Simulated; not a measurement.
**AlH (singlet): one geometry, many settings**

What do other methods and options give for AlH (singlet) at this geometry, and how long do they take?

Computed with an electronic-structure code, Gaussian basis. Level: the settings change from run to run.

10 further runs of the same task are left out: 2 for a known fault of the program, 2 that didn't finish, 6 set aside as unsound or not needed.

### 1 The geometry

The geometry is a PBE0/def2-TZVP stationary point (not a proven minimum).

2 atoms, charge 0, spin multiplicity 1.

Atoms are counted from 1 here; the program's logs count them from 0.

Bond lengths: Al1–H2 1.665 Å.

### 2 HF/def2-SVPD

in.yaml

```yaml
crystal:
  periodic: [false, false, false]
  atoms:
    - {symbol: Al, position_ang: [0.000000, 0.000000, 0.000000]}
    - {symbol: H, position_ang: [0.000000, 0.000000, 1.664886]}
basis:
  gaussian: {orbitals: def2-SVPD, point_charges: [{charge: -0.50, position_ang: [3.202, -0.363, -0.618]}]}
magnetization: {spin_polarized: true, initial_magnetization: 0}
hamiltonian: {xc: hf}
scf: {lower_state_search: off}
output: {orbitals: {seedname: orbitals}}
```

Run with:

```
> dft run in.yaml --threads 1 --pin off --events-out ev --progress --plain --max-ram 2393MiB
```

What it wrote:

```text
Functional definition: HF
  name "HF"
  cite "Fock, Z. Phys. 61, 126 (1930) doi:10.1007/BF01340294"
  parent pbe
  exchange = exact_x
  correlation = 0
these checks for a lower state are left out or cut short: stability, starts, cluster_reference, orbital_swaps, neighbouring_geometries, increment
291 factors; integrals over basis functions are off by at most 1.2e-3 eV
mean field evaluation 1: about -6595.2686 eV, gradient 4.5e0 eV
mean field evaluation 2: about -6595.2691 eV, gradient 4.5e0 eV
mean field evaluation 4: about -6595.5681 eV, gradient 2.7e-1 eV
mean field evaluation 8: about -6595.5699 eV, gradient 2.0e-6 eV
mean field -6595.56987015 eV, -242.3827220901 hartree, gradient 2.1e-6 eV, S^2 0.000000; 0 other end points of the search recorded, 0 dependent functions left out
reference -6595.56987015 eV, -242.3827220901 hartree; 7, 7 occupied and 25, 25 virtual orbitals, 291 factors
Total energy: -6595.56987015 eV, -242.3827220901 hartree
Checks for a lower state left out: stability, starts, cluster_reference, orbital_swaps, neighbouring_geometries, increment
```

Wall time 0.09 s (1 thread of Arm Neoverse V2, shared host).

From the report: ⟨S²⟩ of the determinant 0.000 (pure singlet: 0.00).

### 3 NEVPT2(2,6)/6-31G*

in.yaml

```yaml
crystal:
  periodic: [false, false, false]
  atoms:
    - {symbol: Al, position_ang: [0.000000, 0.000000, 0.000000]}
    - {symbol: H, position_ang: [0.000000, 0.000000, 1.664886]}
basis:
  gaussian: {orbitals: "6-31G*"}
correlation: {method: sc_nevpt2, electrons: outside_noble_gas, active_space: {window: {electrons: 2, orbitals: 6}}}
scf: {lower_state_search: full}
```

Same command.

What it wrote:

```text
Functional definition: HF
  name "HF"
  cite "Fock, Z. Phys. 61, 126 (1930) doi:10.1007/BF01340294"
  parent pbe
  exchange = exact_x
  correlation = 0
197 factors; integrals over basis functions are off by at most 7.4e-4 eV
mean field evaluation 1: about -6596.8068 eV, gradient 6.1e0 eV
mean field evaluation 2: about -6596.8083 eV, gradient 6.1e0 eV
mean field evaluation 4: about -6597.0710 eV, gradient 3.3e-1 eV
mean field evaluation 8: about -6597.0720 eV, gradient 1.6e-4 eV
mean field -6597.07201555 eV, -242.4379249155 hartree, gradient 9.2e-7 eV, S^2 0.000000; 0 other end points of the search recorded, 0 dependent functions left out; unrestricted orbitals would lower it
reference -6597.07201555 eV, -242.4379249155 hartree; 7, 7 occupied and 14, 14 virtual orbitals, 197 factors
state -6598.01356428 eV, -242.4725261932 hartree
state -6598.01356428 eV, -242.4725261932 hartree; corrected -6598.51095157 eV, -242.4908048389 hartree
Total energy: -6598.51095157 eV, -242.4908048389 hartree
```

Wall time 0.69 s (1 thread of Arm Neoverse V2, shared host).

From the report: 20 determinants; active occupations 1.88, 0.05, 0.05, 0.01, 0.00, 0.00.

### 4 BCCD on UHF/6-31G

in.yaml

```yaml
crystal:
  periodic: [false, false, false]
  atoms:
    - {symbol: Al, position_ang: [0.000000, 0.000000, 0.000000]}
    - {symbol: H, position_ang: [0.000000, 0.000000, 1.664886]}
basis:
  gaussian: {orbitals: 6-31G}
magnetization: {spin_polarized: true, initial_magnetization: 0}
hamiltonian: {pseudopotentials: {relativity: scalar}}
correlation: {method: bccd, electrons: outside_noble_gas}
scf: {omitted_lower_state_checks: [cluster_reference]}
output: {forces: true}
```

Same command.

What it wrote, cut to the lines that bear on the results:

```text
Functional definition: HF
  name "HF"
  cite "Fock, Z. Phys. 61, 126 (1930) doi:10.1007/BF01340294"
  parent pbe
[...]
170 factors; integrals over basis functions are off by at most 1.6e-4 eV
[...]
mean field -6607.55549173 eV, -242.8231855591 hartree, gradient 9.2e-7 eV, S^2 0.008873; 4 other end points of the search recorded, 0 dependent functions left out
5 core orbitals not correlated: weight in the atoms' cores, before any rotation towards them, 1.000 or more for the frozen orbitals, at most 0.000 for the correlated occupied ones
reference -6607.55549173 eV, -242.8231855591 hartree; 2, 2 occupied and 8, 8 virtual orbitals, 170 factors
second order -0.78942826 eV of doubles, -0.00000000 eV of singles
cycle   1  -1.06281274 eV  change   -2.7e-1 eV  update   6.4e-2
[...]
cycle  16  -1.25848749 eV  change    7.3e-9 eV  update   1.4e-8
[...]
Total energy: -6608.81397922 eV, -242.8694341212 hartree
Relativity: scalar
Atom 0 at     0.000000     0.000000     0.000000 Å, force     0.000000    -0.000000    -0.561694 eV/Å
Atom 1 at     0.000000     0.000000     1.664886 Å, force    -0.000000    -0.000000     0.561694 eV/Å
Dipole moment:    -0.000000     0.000000     0.012562 e Å
Checks for a lower state left out: cluster_reference
```

Run time: 0.27 s. Hardware: 1 thread of Arm Neoverse V2, shared host.

From the report: ⟨S²⟩ of the determinant 0.009 (pure singlet: 0.00); correlation -1.2585 eV; largest double amplitude 0.09.

### 5 HF/def2-TZVP

in.yaml

```yaml
crystal:
  periodic: [false, false, false]
  atoms:
    - {symbol: Al, position_ang: [0.000000, 0.000000, 0.000000]}
    - {symbol: H, position_ang: [0.000000, 0.000000, 1.664886]}
basis:
  gaussian: {orbitals: def2-TZVP, fitting: {mean_field: def2-universal-jkfit}}
magnetization: {spin_polarized: true, initial_magnetization: 0}
hamiltonian: {xc: hf}
output: {orbitals: {seedname: orbitals}}
```

Same command.

What it wrote:

```text
Functional definition: HF
  name "HF"
  cite "Fock, Z. Phys. 61, 126 (1930) doi:10.1007/BF01340294"
  parent pbe
  exchange = exact_x
  correlation = 0
146 factors; integrals over basis functions are off by at most 8.5e-1 eV
mean field evaluation 1: about -6597.2992 eV, gradient 4.8e0 eV
mean field evaluation 2: about -6597.5810 eV, gradient 1.3e0 eV
mean field evaluation 4: about -6597.6086 eV, gradient 6.6e-2 eV
mean field evaluation 8: about -6597.6188 eV, gradient 3.6e-1 eV
mean field evaluation 16: about -6597.6071 eV, gradient 3.8e-1 eV
mean field evaluation 32: about -6594.5433 eV, gradient 9.5e0 eV
mean field -6597.62070318 eV, -242.4580888140 hartree, gradient 2.8e-5 eV, S^2 0.157034; 4 other end points of the search recorded, 0 dependent functions left out
reference -6597.62070318 eV, -242.4580888140 hartree; 7, 7 occupied and 36, 36 virtual orbitals, 146 factors
Total energy: -6597.62070318 eV, -242.4580888140 hartree
```

It took 0.21 s on 1 thread of Arm Neoverse V2, shared host.

From the report: ⟨S²⟩ of the determinant 0.157 (pure singlet: 0.00).

### 6 FCI/aug-cc-pVDZ

in.yaml

```yaml
crystal:
  periodic: [false, false, false]
  atoms:
    - {symbol: Al, position_ang: [0.000000, 0.000000, 0.000000]}
    - {symbol: H, position_ang: [0.000000, 0.000000, 1.664886]}
basis:
  gaussian: {orbitals: aug-cc-pVDZ}
correlation: {method: fci, electrons: outside_noble_gas}
output: {forces: true}
```

Same command.

What it wrote, cut to the lines that bear on the results:

```text
Functional definition: HF
  name "HF"
  cite "Fock, Z. Phys. 61, 126 (1930) doi:10.1007/BF01340294"
  parent pbe
[...]
592 factors; integrals over basis functions are off by at most 2.5e-7 eV
[...]
mean field -6597.51964757 eV, -242.4543750887 hartree, gradient 6.5e-7 eV, S^2 0.000000; 3 other end points of the search recorded, 0 dependent functions left out; unrestricted orbitals would lower it
5 core orbitals not correlated: weight in the atoms' cores, before any rotation towards them, 1.000 or more for the frozen orbitals, at most 0.000 for the correlated occupied ones
reference -6597.51964757 eV, -242.4543750887 hartree; 2, 2 occupied and 29, 29 virtual orbitals, 592 factors
state -6599.64288740 eV, -242.5324027134 hartree
[...]
Total energy: -6599.64288740 eV, -242.5324027134 hartree
Atom 0 at     0.000000     0.000000     0.000000 Å, force     0.000000    -0.000000    -0.056387 eV/Å
Atom 1 at     0.000000     0.000000     1.664886 Å, force    -0.000000     0.000000     0.056387 eV/Å
Dipole moment:    -0.000000     0.000000    -0.036942 e Å
```

Wall time 1.1 s (1 thread of Arm Neoverse V2, shared host).

From the report: 56,467 determinants, symmetry A1.

### 7 BCCD/cc-pVTZ-DK

in.yaml

```yaml
crystal:
  periodic: [false, false, false]
  atoms:
    - {symbol: Al, position_ang: [0.000000, 0.000000, 0.000000]}
    - {symbol: H, position_ang: [0.000000, 0.000000, 1.664886]}
basis:
  gaussian: {orbitals: cc-pVTZ-DK}
magnetization: {spin_polarized: false}
hamiltonian: {xc: {name: PBE0}, pseudopotentials: {relativity: none}}
correlation: {method: bccd, electrons: outside_noble_gas}
output: {forces: true}
```

Launched as before.

What it wrote, cut to the lines that bear on the results:

```text
Functional definition: PBE0
  name "PBE0"
  cite "Adamo & Barone, J. Chem. Phys. 110, 6158 (1999) doi:10.1063/1.478522"
  cite "Perdew, Burke & Ernzerhof, Phys. Rev. Lett. 77, 3865 (1996) doi:10.1103/PhysRevLett.77.3865"
  parent pbe
[...]
292 factors; integrals over basis functions are off by at most 1.7e-3 eV
[...]
mean field -6606.26021874 eV, -242.7755851548 hartree, gradient 7.6e-6 eV, S^2 0.000000; 0 other end points of the search recorded, 0 dependent functions left out
5 core orbitals not correlated: weight in the atoms' cores, before any rotation towards them, 1.000 or more for the frozen orbitals, at most 0.000 for the correlated occupied ones
reference -6595.11862017 eV, -242.3661389592 hartree; 2, 2 occupied and 41, 41 virtual orbitals, 292 factors
second order -1.72975898 eV of doubles, -0.04942896 eV of singles
cycle   1  -2.10966609 eV  change   -3.3e-1 eV  update   6.2e-2
[...]
cycle  10  -2.30598566 eV  change   -1.8e-6 eV  update   1.0e-6
[...]
WARN: the results are in doubt because the basis set is contracted for relativity, which is off
Total energy: -6597.42460582 eV, -242.4508823690 hartree
Atom 0 at     0.000000     0.000000     0.000000 Å, force     0.000000    -0.000000     0.094918 eV/Å
Atom 1 at     0.000000     0.000000     1.664886 Å, force    -0.000000    -0.000000    -0.094918 eV/Å
Dipole moment:    -0.000000     0.000000    -0.025200 e Å
In doubt: the basis set is contracted for relativity, which is off
```

Wall time 1.1 s (1 thread of Arm Neoverse V2, shared host).

From the report: correlation -2.3060 eV; largest double amplitude 0.09. Mind the lines of doubt at the end of the log.

### 8 CCSDT(Q) on UHF/aug-cc-pVDZ

in.yaml

```yaml
crystal:
  periodic: [false, false, false]
  atoms:
    - {symbol: Al, position_ang: [0.000000, 0.000000, 0.000000]}
    - {symbol: H, position_ang: [0.000000, 0.000000, 1.664886]}
basis:
  gaussian: {orbitals: aug-cc-pVDZ}
magnetization: {spin_polarized: true, initial_magnetization: 0}
correlation: {method: ccsdt_q, electrons: valence}
```

The command is unchanged.

What it wrote:

```text
Functional definition: HF
  name "HF"
  cite "Fock, Z. Phys. 61, 126 (1930) doi:10.1007/BF01340294"
  parent pbe
  exchange = exact_x
  correlation = 0
592 factors; integrals over basis functions are off by at most 2.5e-7 eV
mean field evaluation 1: about -6597.1682 eV, gradient 4.8e0 eV
mean field evaluation 2: about -6597.1682 eV, gradient 4.8e0 eV
mean field evaluation 4: about -6597.5170 eV, gradient 3.2e-1 eV
mean field evaluation 8: about -6597.5196 eV, gradient 8.9e-5 eV
mean field evaluation 16: about -6597.5292 eV, gradient 3.0e-1 eV
mean field evaluation 32: about -6597.5196 eV, gradient 8.2e-4 eV
mean field evaluation 64: about -6589.8722 eV, gradient 6.8e0 eV
mean field evaluation 96: about -6593.7852 eV, gradient 3.7e0 eV
mean field evaluation 128: about -6590.8755 eV, gradient 2.5e0 eV
mean field evaluation 160: about -6581.4323 eV, gradient 4.6e0 eV
mean field evaluation 192: about -6580.5293 eV, gradient 7.5e0 eV
mean field evaluation 224: about -6587.2555 eV, gradient 5.9e0 eV
mean field evaluation 256: about -6595.5803 eV, gradient 1.5e-1 eV
mean field evaluation 288: about -6595.3648 eV, gradient 2.7e0 eV
mean field evaluation 320: about -6581.4033 eV, gradient 2.9e-1 eV
mean field evaluation 352: about -6581.0363 eV, gradient 8.9e-2 eV
mean field evaluation 384: about -6587.9854 eV, gradient 2.8e0 eV
mean field evaluation 416: about -6582.8896 eV, gradient 3.1e0 eV
mean field -6597.53100755 eV, -242.4547925602 hartree, gradient 2.5e-6 eV, S^2 0.152700; 17 other end points of the search recorded, 0 dependent functions left out
determinant -6597.53100755 eV, -242.4547925602 hartree, with singles and doubles -6599.60637200 eV, -242.5310607973 hartree
determinant -6595.58178107 eV, -242.3831598084 hartree, with singles and doubles -6597.34971763 eV, -242.4481302785 hartree
determinant -6591.95603921 eV, -242.2499162526 hartree, with singles and doubles -6594.19215482 eV, -242.3320919858 hartree
determinant -6591.93834916 eV, -242.2492661552 hartree, with singles and doubles -6594.21551829 eV, -242.3329505773 hartree
determinant -6590.99788979 eV, -242.2147049108 hartree, with singles and doubles -6593.40278401 eV, -242.3030831435 hartree
determinant -6597.51964757 eV, -242.4543750887 hartree, with singles and doubles -6599.61624878 eV, -242.5314237622 hartree
determinant -6597.53100755 eV, -242.4547925602 hartree, with singles and doubles -6599.59884964 eV, -242.5307843555 hartree
determinant -6597.51964757 eV, -242.4543750887 hartree, with singles and doubles -6599.60015057 eV, -242.5308321636 hartree
5 core orbitals not correlated: weight in the atoms' cores, before any rotation towards them, 1.000 or more for the frozen orbitals, at most 0.000 for the correlated occupied ones
reference -6597.51964757 eV, -242.4543750887 hartree; 2, 2 occupied and 29, 29 virtual orbitals, 592 factors
second order -1.47201697 eV of doubles, -0.00000000 eV of singles
cycle   1  -1.86260788 eV  change   -3.9e-1 eV  update   6.9e-2
cycle   2  -2.10943503 eV  change   -2.5e-1 eV  update   3.3e-2
cycle   3  -2.12051570 eV  change   -1.1e-2 eV  update   8.0e-3
cycle   4  -2.12293331 eV  change   -2.4e-3 eV  update   2.4e-3
cycle   5  -2.12227210 eV  change    6.6e-4 eV  update   8.2e-4
cycle   6  -2.12183918 eV  change    4.3e-4 eV  update   3.1e-4
cycle   7  -2.12192420 eV  change   -8.5e-5 eV  update   1.4e-4
cycle   8  -2.12198082 eV  change   -5.7e-5 eV  update   5.4e-5
cycle   9  -2.12194383 eV  change    3.7e-5 eV  update   1.7e-5
cycle  10  -2.12193866 eV  change    5.2e-6 eV  update   5.7e-6
cycle  11  -2.12193811 eV  change    5.6e-7 eV  update   1.9e-6
cycle  12  -2.12193910 eV  change   -1.0e-6 eV  update   6.0e-7
cycle  13  -2.12193928 eV  change   -1.8e-7 eV  update   1.8e-7
perturbative correction -0.00100292 eV, -0.0000368566 hartree
Total energy: -6599.64258977 eV, -242.5323917757 hartree
```

Run time: 3.1 s. Hardware: 1 thread of Arm Neoverse V2, shared host.

From the report: ⟨S²⟩ of the determinant 0.000 (pure singlet: 0.00); correlation -2.1229 eV; T1 0.013; largest double amplitude 0.06.

### 9 MP2 on RHF/STO-3G

in.yaml

```yaml
crystal:
  periodic: [false, false, false]
  atoms:
    - {symbol: Al, position_ang: [0.000000, 0.000000, 0.000000]}
    - {symbol: H, position_ang: [0.000000, 0.000000, 1.664886]}
basis:
  gaussian: {orbitals: STO-3G}
magnetization: {spin_polarized: false}
correlation: {method: mp2, electrons: all}
```

Launched as before.

What it wrote:

```text
Functional definition: HF
  name "HF"
  cite "Fock, Z. Phys. 61, 126 (1930) doi:10.1007/BF01340294"
  parent pbe
  exchange = exact_x
  correlation = 0
102 factors; integrals over basis functions are off by at most 1.2e-5 eV
mean field evaluation 1: about -6516.3163 eV, gradient 1.0e1 eV
mean field evaluation 2: about -6516.3205 eV, gradient 1.0e1 eV
mean field evaluation 4: about -6516.9858 eV, gradient 2.2e-1 eV
mean field evaluation 8: about -6516.9851 eV, gradient 1.9e-5 eV
mean field -6516.98507733 eV, -239.4947842207 hartree, gradient 2.0e-6 eV, S^2 0.000000; 0 other end points of the search recorded, 0 dependent functions left out
reference -6516.98507733 eV, -239.4947842207 hartree; 7, 7 occupied and 3, 3 virtual orbitals, 102 factors
second order -0.90295700 eV of doubles, -0.00000000 eV of singles
Total energy: -6517.88803432 eV, -239.5279672782 hartree
```

It took 0.06 s on 1 thread of Arm Neoverse V2, shared host.

### 10 CASSCF(4,8)/def2-SVPD

in.yaml

```yaml
crystal:
  periodic: [false, false, false]
  atoms:
    - {symbol: Al, position_ang: [0.000000, 0.000000, 0.000000]}
    - {symbol: H, position_ang: [0.000000, 0.000000, 1.664886]}
basis:
  gaussian: {orbitals: def2-SVPD}
correlation: {active_space: {window: {electrons: 4, orbitals: 8}, states: [{multiplicity: 1, weights: [1, 1]}, {multiplicity: 3, weights: [1]}], root: 1}}
```

Launched as before.

What it wrote, cut to the lines that bear on the results:

```text
Functional definition: HF
  name "HF"
  cite "Fock, Z. Phys. 61, 126 (1930) doi:10.1007/BF01340294"
  parent pbe
[...]
461 factors; integrals over basis functions are off by at most 1.4e-7 eV
[...]
mean field -6595.33490492 eV, -242.3740872771 hartree, gradient 2.4e-6 eV, S^2 0.000000; 0 other end points of the search recorded, 0 dependent functions left out
reference -6595.33490492 eV, -242.3740872771 hartree; 7, 7 occupied and 25, 25 virtual orbitals, 461 factors
state -6596.83479644 eV, -242.4292072739 hartree
state -6593.74643131 eV, -242.3157119488 hartree
state -6594.99594794 eV, -242.3616308381 hartree
[...]
Total energy: -6593.74643131 eV, -242.3157119488 hartree
```

Wall time 3.1 s (1 thread of Arm Neoverse V2, shared host).

From the report: 784 determinants; active occupations (of the averaged states) 1.93, 1.30, 0.67, 0.04, 0.03, 0.02, 0.01, 0.01.

### 11 The runs in one table

 † marks a result that the program doubts.

```csv
level,correlated,functions,energy (eV),time
HF/def2-SVPD (beside a point charge),,32,-6595.5699,0.09 s
"NEVPT2(2,6)/6-31G*",outside noble gas,21,-6598.5110,0.69 s
BCCD on UHF/6-31G (relativity set),outside noble gas,15,-6608.8140,0.27 s
HF/def2-TZVP,,43,-6597.6207,0.21 s
FCI/aug-cc-pVDZ,outside noble gas,36,-6599.6429,1.1 s
BCCD/cc-pVTZ-DK (on PBE0 orbitals) †,outside noble gas,48,-6597.4246,1.1 s
CCSDT(Q) on UHF/aug-cc-pVDZ,valence,36,-6599.6426,3.1 s
MP2 on RHF/STO-3G,all,10,-6517.8880,0.06 s
"CASSCF(4,8)/def2-SVPD (excited root 1 of an average)",,32,-6593.7464,3.1 s
```

### 12 Summary of results

| quantity | value |
| --- | --- |
| runs | 9 |
| quickest | MP2 on RHF/STO-3G, 0.06 s |
| slowest | CASSCF(4,8)/def2-SVPD (excited root 1 of an average), 3.1 s |

Total energies in different bases, with other cores or another treatment of relativity can't be set against each other. CASSCF(4,8)/def2-SVPD (excited root 1 of an average) took 52 times as long as MP2 on RHF/STO-3G; the jobs differ in more than the method.
